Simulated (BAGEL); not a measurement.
**One shape, several levels: doublet C2H4O+**

Wanted: a comparison of 3 runs (UHF/STO-3G, ROHF/6-31G*, ROHF/def2-SVPD) of doublet C2H4O+. 

The results are computed with BAGEL 1.2.2.

**What is known from experiment.**

Acetaldehyde has been measured as a gas and as a molecule held in cold ices. Rotational constants have been determined for the doubly deuterated species CHD₂CHO in its ground vibrational state, by millimetre and submillimetre spectroscopy of low-pressure gas at room temperature. For the Out configuration, of $C_1$ symmetry, $A = 45141.6390(39)$, $B = 9176.20044(90)$ and $C = 8187.14615(81)$ MHz; for the higher-energy In configuration, of $C_s$ symmetry, $A = 47940.4115(57)$, $B = 8778.6906(14)$ and $C = 8175.0645(13)$ MHz [1].

In the singly deuterated species CH₂DCHO, the Out configuration lies above the In configuration by $15.55866(4)$ cm$^{-1}$, a value quoted from earlier work [1]. This is purely a difference in zero-point energy: a static calculation gives the two configurations the same energy.

The infrared bands come from ices, so the surroundings may shift them from their gas-phase positions. The C=O stretch lies at $1732.2$ cm$^{-1}$ in CO ice at 15 K [2], and at $1728$ cm$^{-1}$ for acetaldehyde formed in ultraviolet-irradiated CO:CH₄ ice, where a contribution from formaldehyde was assumed to be absent because none was seen on desorption [4]. In CH₃CH¹⁸O, formed in a reactive ice at 10 K, it lies at $1677$ cm$^{-1}$ [3], mainly because of the heavier oxygen.

The band of the symmetric CH₃ deformation mixed with CH wagging is at $1349.4$ cm$^{-1}$ in CO ice at 15 K [2]. In CH₃CH¹⁸O the CH₃ deformation is at $1351$ cm$^{-1}$ and the C–C stretch at $1133$ cm$^{-1}$, both within 1 cm$^{-1}$ of their positions in the main isotopologue [3].

In photoionisation mass spectrometry of the gas formed during CO₂ hydrogenation over activated CuFeO₂, the signal at $m/z = 44$ has an inflection at a photon energy of $10.25$ eV, assigned to acetaldehyde after other species of that mass were excluded [5]. The inflection served to identify the molecule and is not a precise ionisation energy.

Sources

[1] "Millimetre and sub-millimetre spectroscopy of doubly deuterated acetaldehyde (CHD2CHO) and first detection towards IRAS 16293-2422" (2023, arXiv:2301.06315)
[2] "Infrared spectra of complex organic molecules in astronomically relevant ice matrices. I. Acetaldehyde, ethanol, and dimethyl ether" (2017, arXiv:1712.04796)
[3] "Formation of complex molecules in translucent clouds: Acetaldehyde, vinyl alcohol, ketene, and ethanol via nonenergetic processing of C2H2 ice" (2020, arXiv:2002.06971)
[4] "Formation of NH2CHO and CH3CHO upon UV photoprocessing of interstellar ice analogs" (2020, arXiv:2004.01151)
[5] "Ambient-pressure hydrogenation of CO2 into long-chain olefins" (2022, doi:10.1038/s41467-022-29971-5)

This is context; the session makes no direct comparison.

## Step 1: The structure to begin with

C2H4O+: 7 atoms, total charge +1, spin state doublet. SMILES of the parent species: `CC=O`. The shape is that of a PBE0-D4/def2-TZVP optimisation. That shape belongs to the parent species and isn't relaxed for this state.

Bond lengths: C1–C2 1.494 Å, C2–O3 1.200 Å, C1–H4 1.095 Å, C1–H5 1.089 Å, C1–H6 1.095 Å, C2–H7 1.113 Å. Angles: C1–C2–O3 124.8°, C1–C2–H7 115.0°, O3–C2–H7 120.2°, C2–C1–H4 109.4°, C2–C1–H5 110.9°, C2–C1–H6 109.4°, H4–C1–H5 110.2°, H4–C1–H6 106.5°, H5–C1–H6 110.2°.

## Step 2: A single-point energy at UHF/STO-3G (density fitting with cc-pvqz-jkfit) (run 1)

File input.json:

```json
{ "bagel": [

{
  "title": "molecule",
  "basis": "sto-3g",
  "df_basis": "cc-pvqz-jkfit",
  "angstrom": true,
  "geometry": [
    { "atom": "C", "xyz": [   -0.499870,    0.318980,   -0.256180 ] },
    { "atom": "C", "xyz": [    0.667960,   -0.423170,    0.307880 ] },
    { "atom": "O", "xyz": [    1.559240,   -0.892950,   -0.343730 ] },
    { "atom": "H", "xyz": [   -1.426940,   -0.181110,    0.041630 ] },
    { "atom": "H", "xyz": [   -0.436060,    0.378160,   -1.341720 ] },
    { "atom": "H", "xyz": [   -0.535360,    1.324010,    0.176110 ] },
    { "atom": "H", "xyz": [    0.671030,   -0.523920,    1.416030 ] }
  ]
},
{ "title": "uhf", "charge": 1, "nopen": 1 },
{ "title": "print", "file": "orbitals.molden", "orbitals": true }

]}
```

Command:

```
$ BAGEL_NUM_THREADS=1 BAGEL input.json > input.out
```

Log:

```text
* using 1 threads per process

  ===============================================================
  ===============================================================

  *** Geometry ***

  { "atom" : "C", "xyz" : [     -0.944617,      0.602785,     -0.484110 ] },
  { "atom" : "C", "xyz" : [      1.262261,     -0.799675,      0.581809 ] },
  { "atom" : "O", "xyz" : [      2.946537,     -1.687431,     -0.649556 ] },
  { "atom" : "H", "xyz" : [     -2.696526,     -0.342248,      0.078669 ] },
  { "atom" : "H", "xyz" : [     -0.824034,      0.714619,     -2.535483 ] },
  { "atom" : "H", "xyz" : [     -1.011684,      2.502016,      0.332800 ] },
  { "atom" : "H", "xyz" : [      1.268063,     -0.990065,      2.675909 ] },

  Number of auxiliary basis functions:      522

  Since a DF basis is specified, we compute 2- and 3-index integrals:
    o Being stored without compression. Storage requirement is 0.002 GB

  Number of basis functions:       19
  Number of electrons      :       24

    * METHOD: MOLECULE                             0.16

  *** Open-shell HF ***

  === Nuclear Repulsion ===
    69.9981840629

      * DIIS with orbital gradients will be used.

  === UHF iteration (sto-3g) ===
      0       -150.55146074          0.06738045           0.01
      1       -150.63973005          0.04705551           0.01
      2       -150.67644782          0.02619032           0.01
      3       -150.69379887          0.00596927           0.01
      4       -150.69801479          0.00091059           0.01
      5       -150.69835377          0.00027565           0.01
      6       -150.69853093          0.00009482           0.01
      7       -150.69859455          0.00009225           0.01
      8       -150.69863128          0.00008705           0.01
      9       -150.69881419          0.00005835           0.01
     10       -150.69883124          0.00003283           0.01
     11       -150.69883445          0.00001582           0.01
     12       -150.69883425          0.00001332           0.01
     13       -150.69883505          0.00000287           0.01
     14       -150.69883516          0.00000142           0.01
     15       -150.69883517          0.00000036           0.01
     16       -150.69883517          0.00000029           0.01
     17       -150.69883517          0.00000015           0.01
     18       -150.69883517          0.00000004           0.01
     19       -150.69883517          0.00000001           0.01
     20       -150.69883517          0.00000001           0.01
     21       -150.69883517          0.00000000           0.01
    * SCF iteration converged.

    * S^2 (UHF) is 0.8051

    * Permanent dipole moment:
           (    0.141236,    -0.024784,    -0.659324) a.u.

    * METHOD: UHF                                  0.30

    * METHOD: PRINT                                0.00

  ===============================================================
```

Run time: 0.62 s. Hardware: 1 thread of Arm Neoverse V2, shared host.

## Step 3: A single-point energy at ROHF/6-31G(d) (density fitting with cc-pvqz-jkfit, spherical functions) (run 2)

File hf.json:

```json
{ "bagel" : [

{
  "title" : "molecule",
  "basis" : "6-31gs.json",
  "df_basis" : "cc-pvqz-jkfit",
  "angstrom" : true,
  "geometry" : [
    { "atom" : "C", "xyz" : [      -0.499870,       0.318980,      -0.256180 ] },
    { "atom" : "C", "xyz" : [       0.667960,      -0.423170,       0.307880 ] },
    { "atom" : "O", "xyz" : [       1.559240,      -0.892950,      -0.343730 ] },
    { "atom" : "H", "xyz" : [      -1.426940,      -0.181110,       0.041630 ] },
    { "atom" : "H", "xyz" : [      -0.436060,       0.378160,      -1.341720 ] },
    { "atom" : "H", "xyz" : [      -0.535360,       1.324010,       0.176110 ] },
    { "atom" : "H", "xyz" : [       0.671030,      -0.523920,       1.416030 ] }
  ]
},

{
  "title" : "rohf",
  "charge" : 1,
  "nopen" : 1
},

{
  "title" : "print",
  "file" : "orbitals.molden",
  "orbitals" : true
}

]}
```

The basis set 6-31G* is read from a file made from the Basis Set Exchange's data (not shown).

Command:

```
$ BAGEL_NUM_THREADS=1 BAGEL hf.json > hf.out
```

Log:

```text
* using 1 threads per process

  ===============================================================
  ===============================================================

  *** Geometry ***

  { "atom" : "C", "xyz" : [     -0.944617,      0.602785,     -0.484110 ] },
  { "atom" : "C", "xyz" : [      1.262261,     -0.799675,      0.581809 ] },
  { "atom" : "O", "xyz" : [      2.946537,     -1.687431,     -0.649556 ] },
  { "atom" : "H", "xyz" : [     -2.696526,     -0.342248,      0.078669 ] },
  { "atom" : "H", "xyz" : [     -0.824034,      0.714619,     -2.535483 ] },
  { "atom" : "H", "xyz" : [     -1.011684,      2.502016,      0.332800 ] },
  { "atom" : "H", "xyz" : [      1.268063,     -0.990065,      2.675909 ] },

  Number of auxiliary basis functions:      522

  Since a DF basis is specified, we compute 2- and 3-index integrals:
    o Being stored without compression. Storage requirement is 0.010 GB

  Number of basis functions:       50
  Number of electrons      :       24

    * METHOD: MOLECULE                             0.19

  *** Open-shell HF ***

  === Nuclear Repulsion ===
    69.9981840629

      * DIIS with orbital gradients will be used.

  === ROHF iteration (6-31gs.json) ===
      0       -152.36593716          0.05782609           0.04
      1       -152.42635827          0.05697958           0.04
      2       -152.45880010          0.04825792           0.04
      3       -152.56488709          0.00684573           0.05
      4       -152.57546373          0.00420367           0.04
      5       -152.58108438          0.00172168           0.05
      6       -152.58237297          0.00047765           0.04
      7       -152.58290382          0.00015551           0.04
      8       -152.58281217          0.00009384           0.05
      9       -152.58285273          0.00002277           0.04
     10       -152.58284440          0.00001441           0.05
     11       -152.58284569          0.00000822           0.04
     12       -152.58284707          0.00000411           0.04
     13       -152.58284726          0.00000072           0.05
     14       -152.58284671          0.00000034           0.04
     15       -152.58284671          0.00000013           0.05
     16       -152.58284672          0.00000004           0.04
     17       -152.58284673          0.00000002           0.04
     18       -152.58284673          0.00000001           0.05
    * SCF iteration converged.

    * S^2 (ROHF) is 0.7500

    * Permanent dipole moment:
           (    0.405510,    -0.174049,    -0.740877) a.u.

    * METHOD: ROHF                                 0.87

    * METHOD: PRINT                                0.00

  ===============================================================
```

It took 1.2 s on 1 thread of Arm Neoverse V2, shared host.

## Step 4: A single-point energy at ROHF/def2-SVPD (density fitting with cc-pvqz-jkfit) (run 3)

File job.json:

```json
{ "bagel" : [

{
  "title" : "molecule",
  "basis" : "def2-svpd.json",
  "df_basis" : "cc-pvqz-jkfit",
  "angstrom" : true,
  "geometry" : [
    { "atom" : "C", "xyz" : [   -0.499870,    0.318980,   -0.256180 ] },
    { "atom" : "C", "xyz" : [    0.667960,   -0.423170,    0.307880 ] },
    { "atom" : "O", "xyz" : [    1.559240,   -0.892950,   -0.343730 ] },
    { "atom" : "H", "xyz" : [   -1.426940,   -0.181110,    0.041630 ] },
    { "atom" : "H", "xyz" : [   -0.436060,    0.378160,   -1.341720 ] },
    { "atom" : "H", "xyz" : [   -0.535360,    1.324010,    0.176110 ] },
    { "atom" : "H", "xyz" : [    0.671030,   -0.523920,    1.416030 ] }
  ]
},
{
  "title" : "rohf",
  "charge" : 1,
  "nopen" : 1
},
{
  "title" : "print",
  "file" : "orbitals.molden",
  "orbitals" : true
}

]}
```

The basis set def2-SVPD is read from a file made from the Basis Set Exchange's data (not shown).

Command:

```
$ BAGEL_NUM_THREADS=1 BAGEL job.json > job.out
```

Log:

```text
* using 1 threads per process

  ===============================================================
  ===============================================================

  *** Geometry ***

  { "atom" : "C", "xyz" : [     -0.944617,      0.602785,     -0.484110 ] },
  { "atom" : "C", "xyz" : [      1.262261,     -0.799675,      0.581809 ] },
  { "atom" : "O", "xyz" : [      2.946537,     -1.687431,     -0.649556 ] },
  { "atom" : "H", "xyz" : [     -2.696526,     -0.342248,      0.078669 ] },
  { "atom" : "H", "xyz" : [     -0.824034,      0.714619,     -2.535483 ] },
  { "atom" : "H", "xyz" : [     -1.011684,      2.502016,      0.332800 ] },
  { "atom" : "H", "xyz" : [      1.268063,     -0.990065,      2.675909 ] },

  Number of auxiliary basis functions:      522

  Since a DF basis is specified, we compute 2- and 3-index integrals:
    o Being stored without compression. Storage requirement is 0.038 GB

  Number of basis functions:       95
  Number of electrons      :       24

    * METHOD: MOLECULE                             0.23

  *** Open-shell HF ***

  === Nuclear Repulsion ===
    69.9981840629

      * DIIS with orbital gradients will be used.

  === ROHF iteration (def2-svpd.json) ===
      0       -152.25224825          0.03676600           0.09
      1       -152.33176131          0.03364891           0.10
      2       -152.36482361          0.02771062           0.10
      3       -152.45591076          0.00458372           0.10
      4       -152.46571539          0.00277401           0.09
      5       -152.47157733          0.00125837           0.09
      6       -152.47307128          0.00028072           0.10
      7       -152.47374962          0.00009889           0.10
      8       -152.47366551          0.00006125           0.10
      9       -152.47369887          0.00002654           0.10
     10       -152.47368832          0.00001623           0.10
     11       -152.47369131          0.00000759           0.10
     12       -152.47369372          0.00000348           0.09
     13       -152.47369355          0.00000074           0.09
     14       -152.47369288          0.00000027           0.10
     15       -152.47369272          0.00000010           0.10
     16       -152.47369278          0.00000003           0.10
     17       -152.47369278          0.00000001           0.10
    * SCF iteration converged.

    * S^2 (ROHF) is 0.7500

    * Permanent dipole moment:
           (    0.420182,    -0.185973,    -0.704708) a.u.

    * METHOD: ROHF                                 1.84

    * METHOD: PRINT                                0.01

  ===============================================================
```

Wall time 2.2 s (1 thread of Arm Neoverse V2, shared host).

## Step 5: All runs side by side

| run | level | energy (Eh) | ⟨S²⟩ | wall time |
| --- | --- | --- | --- | --- |
| 1 | UHF/STO-3G (density fitting with cc-pvqz-jkfit) | -150.698835 | 0.805 | 0.62 s |
| 2 | ROHF/6-31G* (density fitting with cc-pvqz-jkfit, spherical functions) | -152.582847 | 0.750 | 1.2 s |
| 3 | ROHF/def2-SVPD (density fitting with cc-pvqz-jkfit) | -152.473693 | 0.750 | 2.2 s |

## Step 6: What came out

| quantity | value |
| --- | --- |
| run 3: total energy | -152.47369 Eh |
| run 3: ⟨S²⟩ | 0.750 |

What this shows: In run 1 the basis is minimal, so the values are rough. All runs together took 4.1 s, the longest 2.2 s.
